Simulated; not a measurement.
# BH2+ (triplet): one geometry, many settings at scale of all distances = 1.716

Aim: run BH2+ (triplet) at one geometry under a spread of methods and options, and see what each costs and gives.

Computed with an electronic-structure code, Gaussian basis. Level: the settings change from run to run.

15 further runs of the same task are left out: 11 that didn't finish, 4 set aside as unsound or not needed.

### 1 What is computed

The geometry derives from a PBE0/def2-TZVP stationary point (not a proven minimum). All distances are scaled together.

3 atoms, charge 1, spin multiplicity 3.

Atoms are counted from 1 here; the program's logs count them from 0.

No contacts short enough for the rule that draws bonds.

### 2 NEVPT2(2,7)/def2-SVPD

in.yaml reads:

```yaml
crystal:
  periodic: [false, false, false]
  atoms:
    - {symbol: B, position_ang: [0.000000, 0.000000, -0.290648]}
    - {symbol: H, position_ang: [0.000000, 1.219314, 1.558723]}
    - {symbol: H, position_ang: [0.000000, -1.219314, 1.558723]}
basis:
  gaussian: {orbitals: def2-SVPD, fitting: {mean_field: def2-universal-jkfit}}
total_charge: 1
magnetization: {spin_polarized: false, initial_magnetization: 2}
correlation: {method: sc_nevpt2, electrons: outside_noble_gas, active_space: {window: {electrons: 2, orbitals: 7}}}
```

Run with:

```bash
> dft run in.yaml --threads 1 --pin off --events-out ev --progress --plain --max-ram 2393MiB
```

The log of the run:

```text
Functional definition: HF
  name "HF"
  cite "Fock, Z. Phys. 61, 126 (1930) doi:10.1007/BF01340294"
  parent pbe
  exchange = exact_x
  correlation = 0
111 factors; integrals over basis functions are off by at most 5.7e-1 eV
mean field evaluation 1: about -685.0770 eV, gradient 5.1e0 eV
mean field evaluation 2: about -685.6630 eV, gradient 2.5e0 eV
mean field evaluation 4: about -685.9195 eV, gradient 3.0e-1 eV
mean field -685.92005290 eV, -25.2070970109 hartree, gradient 2.8e-6 eV, S^2 2.000000; 0 other end points of the search recorded, 0 dependent functions left out
reference -685.92005290 eV, -25.2070970109 hartree; 4, 2 occupied and 32, 34 virtual orbitals, 111 factors
state -685.94456943 eV, -25.2079979765 hartree
state -685.94456943 eV, -25.2079979765 hartree; corrected -686.85766800 eV, -25.2415537303 hartree
WARN: 1 active orbitals are nearly empty or full. The corrections depend on them more than the energy does, and are more stable in an active space without them
Total energy: -686.85766800 eV, -25.2415537303 hartree
```

Wall time 0.45 s (1 thread of Arm Neoverse V1, shared host).

From the report: 18 determinants; active occupations 1.00, 1.00, 0.00, 0.00, 0.00, 0.00, 0.00. The report marks this result as in doubt.

### 3 CCSDT(Q)/6-31G*

in.yaml reads:

```yaml
crystal:
  periodic: [false, false, false]
  atoms:
    - {symbol: B, position_ang: [0.000000, 0.000000, -0.290648]}
    - {symbol: H, position_ang: [0.000000, 1.219314, 1.558723]}
    - {symbol: H, position_ang: [0.000000, -1.219314, 1.558723]}
basis:
  gaussian: {orbitals: "6-31G*"}
total_charge: 1
magnetization: {spin_polarized: false, initial_magnetization: 2}
hamiltonian: {xc: {name: B3LYP}}
correlation: {method: ccsdt_q, electrons: all}
```

The command is unchanged.

The log of the run:

```text
Functional definition: B3LYP
  name "B3LYP"
  cite "Stephens, Devlin, Chabalowski & Frisch, J. Phys. Chem. 98, 11623 (1994) doi:10.1021/j100096a001"
  cite "Becke, Phys. Rev. A 38, 3098 (1988) doi:10.1103/PhysRevA.38.3098"
  cite "Lee, Yang & Parr, Phys. Rev. B 37, 785 (1988) doi:10.1103/PhysRevB.37.785"
  cite "Vosko, Wilk & Nusair, Can. J. Phys. 58, 1200 (1980) doi:10.1139/p80-159"
  parameter a0 = 0.2
  parameter ax = 0.72
  parameter ac = 0.81
  exchange = (1 - a0 - ax)*slater_x + ax*b88_x + a0*exact_x
  correlation = (1 - ac)*vwn_rpa_c + ac*lyp_c
328 factors; integrals over basis functions are off by at most 2.2e-7 eV
mean field evaluation 1: about -690.2559 eV, gradient 5.1e0 eV
mean field evaluation 2: about -690.2548 eV, gradient 5.1e0 eV
mean field evaluation 4: about -690.5247 eV, gradient 1.8e0 eV
mean field evaluation 8: about -690.5747 eV, gradient 1.6e-1 eV
mean field evaluation 16: about -690.5751 eV, gradient 6.8e-6 eV
mean field -690.57508502 eV, -25.3781662857 hartree, gradient 6.8e-6 eV, S^2 2.000000; 0 other end points of the search recorded, 0 dependent functions left out
mean field evaluation 32: about -686.7875 eV, gradient 6.5e-1 eV
reference -686.10468696 eV, -25.2138821874 hartree; 4, 2 occupied and 15, 17 virtual orbitals, 328 factors
second order -1.27515628 eV of doubles, -0.36288551 eV of singles
cycle   1  -1.98993819 eV  change   -3.5e-1 eV  update   7.6e-2
cycle   2  -2.36448481 eV  change   -3.7e-1 eV  update   4.2e-2
cycle   3  -2.37191521 eV  change   -7.4e-3 eV  update   8.0e-3
cycle   4  -2.38099880 eV  change   -9.1e-3 eV  update   4.7e-3
cycle   5  -2.38504256 eV  change   -4.0e-3 eV  update   2.4e-3
cycle   6  -2.38321756 eV  change    1.8e-3 eV  update   1.3e-3
cycle   7  -2.38538959 eV  change   -2.2e-3 eV  update   7.3e-4
cycle   8  -2.38521033 eV  change    1.8e-4 eV  update   3.1e-4
cycle   9  -2.38479422 eV  change    4.2e-4 eV  update   1.4e-4
cycle  10  -2.38501608 eV  change   -2.2e-4 eV  update   5.4e-5
cycle  11  -2.38500439 eV  change    1.2e-5 eV  update   2.2e-5
cycle  12  -2.38500126 eV  change    3.1e-6 eV  update   1.1e-5
cycle  13  -2.38499455 eV  change    6.7e-6 eV  update   5.3e-6
cycle  14  -2.38499936 eV  change   -4.8e-6 eV  update   3.4e-6
cycle  15  -2.38499884 eV  change    5.2e-7 eV  update   1.1e-6
cycle  16  -2.38499869 eV  change    1.6e-7 eV  update   4.5e-7
perturbative correction -0.00058327 eV, -0.0000214348 hartree
Total energy: -688.49026892 eV, -25.3015507073 hartree
```

Run time: 1.9 s. Hardware: 1 thread of Arm Neoverse V1, shared host.

From the report: correlation -2.3856 eV; T1 0.055; largest double amplitude 0.12. The orbitals are Kohn-Sham ones, so correlation energy and T1 don't compare with those on Hartree-Fock orbitals.

### 4 MP2 on ROHF/cc-pVDZ

Edit in.yaml of step 3 so:

```diff
@@ -7,6 +7,5 @@
 basis:
-  gaussian: {orbitals: "6-31G*"}
+  gaussian: {orbitals: cc-pVDZ}
 total_charge: 1
 magnetization: {spin_polarized: false, initial_magnetization: 2}
-hamiltonian: {xc: {name: B3LYP}}
-correlation: {method: ccsdt_q, electrons: all}
+correlation: {method: mp2, electrons: outside_noble_gas}
```

The command is unchanged.

The log of the run:

```text
Functional definition: HF
  name "HF"
  cite "Fock, Z. Phys. 61, 126 (1930) doi:10.1007/BF01340294"
  parent pbe
  exchange = exact_x
  correlation = 0
222 factors; integrals over basis functions are off by at most 1.1e-3 eV
mean field evaluation 1: about -685.9050 eV, gradient 5.2e0 eV
mean field evaluation 2: about -685.9059 eV, gradient 5.2e0 eV
mean field evaluation 4: about -686.7312 eV, gradient 1.1e0 eV
mean field evaluation 8: about -686.7462 eV, gradient 3.2e-4 eV
mean field -686.74618429 eV, -25.2374567793 hartree, gradient 1.2e-6 eV, S^2 2.000000; 0 other end points of the search recorded, 0 dependent functions left out
mean field evaluation 16: about -686.9519 eV, gradient 5.4e-1 eV
mean field evaluation 32: about -685.4053 eV, gradient 6.4e0 eV
1 core orbitals not correlated: weight in the atoms' cores, before any rotation towards them, 1.000 or more for the frozen orbitals, at most 0.000 for the correlated occupied ones
reference -686.74618429 eV, -25.2374567793 hartree; 3, 1 occupied and 20, 22 virtual orbitals, 222 factors
second order -1.01502627 eV of doubles, -0.02868995 eV of singles
Total energy: -687.78990051 eV, -25.2758126429 hartree
```

It took 0.12 s on 1 thread of Arm Neoverse V1, shared host.

### 5 CCSD(T)/def2-mTZVP

Edit in.yaml of step 4 so:

```diff
@@ -7,5 +7,8 @@
 basis:
-  gaussian: {orbitals: cc-pVDZ}
+  gaussian: {orbitals: def2-mTZVP}
 total_charge: 1
 magnetization: {spin_polarized: false, initial_magnetization: 2}
-correlation: {method: mp2, electrons: outside_noble_gas}
+hamiltonian: {xc: {name: B3LYP}}
+correlation: {method: ccsd_t, electrons: outside_noble_gas}
+accuracy: high
+scf: {omitted_lower_state_checks: [cluster_reference]}
```

The command is unchanged.

The log of the run:

```text
Functional definition: B3LYP
  name "B3LYP"
  cite "Stephens, Devlin, Chabalowski & Frisch, J. Phys. Chem. 98, 11623 (1994) doi:10.1021/j100096a001"
  cite "Becke, Phys. Rev. A 38, 3098 (1988) doi:10.1103/PhysRevA.38.3098"
  cite "Lee, Yang & Parr, Phys. Rev. B 37, 785 (1988) doi:10.1103/PhysRevB.37.785"
  cite "Vosko, Wilk & Nusair, Can. J. Phys. 58, 1200 (1980) doi:10.1139/p80-159"
  parameter a0 = 0.2
  parameter ax = 0.72
  parameter ac = 0.81
  exchange = (1 - a0 - ax)*slater_x + ax*b88_x + a0*exact_x
  correlation = (1 - ac)*vwn_rpa_c + ac*lyp_c
these checks for a lower state are left out or cut short: cluster_reference
471 factors; integrals over basis functions are off by at most 4.4e-9 eV
mean field evaluation 1: about -690.1106 eV, gradient 7.4e0 eV
mean field evaluation 2: about -690.1099 eV, gradient 7.4e0 eV
mean field evaluation 4: about -690.5842 eV, gradient 2.4e0 eV
mean field evaluation 8: about -690.6790 eV, gradient 1.4e-1 eV
mean field evaluation 16: about -690.6793 eV, gradient 4.4e-7 eV
mean field -690.67926819 eV, -25.3819949469 hartree, gradient 3.0e-8 eV, S^2 2.000000; 0 other end points of the search recorded, 0 dependent functions left out
1 core orbitals not correlated: weight in the atoms' cores, before any rotation towards them, 1.000 or more for the frozen orbitals, at most 0.000 for the correlated occupied ones
reference -686.22885734 eV, -25.2184453646 hartree; 3, 1 occupied and 21, 23 virtual orbitals, 471 factors
second order -1.17588084 eV of doubles, -0.35991292 eV of singles
cycle   1  -1.88931992 eV  change   -3.5e-1 eV  update   7.7e-2
cycle   2  -2.23399328 eV  change   -3.4e-1 eV  update   4.1e-2
cycle   3  -2.25053662 eV  change   -1.7e-2 eV  update   7.4e-3
cycle   4  -2.26132013 eV  change   -1.1e-2 eV  update   3.7e-3
cycle   5  -2.26141126 eV  change   -9.1e-5 eV  update   2.0e-3
cycle   6  -2.26090041 eV  change    5.1e-4 eV  update   1.2e-3
cycle   7  -2.26155611 eV  change   -6.6e-4 eV  update   7.0e-4
cycle   8  -2.26147607 eV  change    8.0e-5 eV  update   3.1e-4
cycle   9  -2.26123083 eV  change    2.5e-4 eV  update   1.3e-4
cycle  10  -2.26136117 eV  change   -1.3e-4 eV  update   4.6e-5
cycle  11  -2.26136315 eV  change   -2.0e-6 eV  update   1.4e-5
cycle  12  -2.26134855 eV  change    1.5e-5 eV  update   7.2e-6
cycle  13  -2.26134971 eV  change   -1.2e-6 eV  update   4.0e-6
cycle  14  -2.26135157 eV  change   -1.9e-6 eV  update   2.5e-6
cycle  15  -2.26135133 eV  change    2.4e-7 eV  update   9.3e-7
cycle  16  -2.26135147 eV  change   -1.4e-7 eV  update   2.9e-7
cycle  17  -2.26135120 eV  change    2.7e-7 eV  update   8.9e-8
cycle  18  -2.26135126 eV  change   -5.7e-8 eV  update   3.3e-8
cycle  19  -2.26135125 eV  change    8.1e-9 eV  update   2.6e-8
cycle  20  -2.26135090 eV  change    3.4e-7 eV  update   1.1e-7
cycle  21  -2.26135069 eV  change    2.1e-7 eV  update   5.7e-8
cycle  22  -2.26135064 eV  change    5.4e-8 eV  update   1.7e-8
cycle  23  -2.26135064 eV  change   -1.3e-9 eV  update   8.1e-9
cycle  24  -2.26135064 eV  change   -3.4e-9 eV  update   5.1e-9
cycle  25  -2.26135064 eV  change   2.2e-11 eV  update   1.8e-9
cycle  26  -2.26135064 eV  change    1.4e-9 eV  update  7.2e-10
cycle  27  -2.26135064 eV  change    1.1e-9 eV  update  3.0e-10
cycle  28  -2.26135064 eV  change   5.3e-11 eV  update  1.2e-10
perturbative correction -0.02914928 eV, -0.0010712164 hartree
Total energy: -688.51935726 eV, -25.3026196842 hartree
Checks for a lower state left out: cluster_reference
```

Run time: 1.2 s. Hardware: 1 thread of Arm Neoverse V1, shared host.

From the report: correlation -2.2905 eV; T1 0.068; largest double amplitude 0.11. The orbitals are Kohn-Sham ones, so correlation energy and T1 don't compare with those on Hartree-Fock orbitals.

[end of part 1 of 2]
